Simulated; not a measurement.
# How well does each level of theory give the elastic constant C11 of bcc Cs?

Reference value: 2.6 GPa (measured, temperature not stated, no zero-point or thermal correction; as tabulated in arXiv:1601.06701).

```json
[
 {"level (code)": "LDA", "value (GPa)": "2.8", "cell (Å³/atom)": "95.63", "difference (%)": "+7.7"},
 {"level (code)": "PBE", "value (GPa)": "2.2", "cell (Å³/atom)": "116.89", "difference (%)": "-15.4"},
 {"level (code)": "PBEsol", "value (GPa)": "2.3", "cell (Å³/atom)": "108.68", "difference (%)": "-11.5"},
 {"level (code)": "r²SCAN", "value (GPa)": "2.2", "cell (Å³/atom)": "123.41", "difference (%)": "-15.4"},
 {"level (code)": "HSE06", "value (GPa)": "2.1", "cell (Å³/atom)": "121.81", "difference (%)": "-19.2"}
]
```

The reference's temperature isn't stated, so close values are not ranked against it.

The measured value isn't corrected to a static lattice, so vibrations enter the comparison. A static lattice is as a rule stiffer than a warm one, by over a tenth in soft solids.  HSE06: hybrids on metals are sensitive to the k mesh. Each level is taken at its own relaxed cell. Cutoffs and k meshes differ between the levels. The program's density-functional and Hartree–Fock values are scalar-relativistic unless marked +SOC, with PAW data made under PBE.

Differences are worked out from the printed values.

The program is a code for electronic structure.
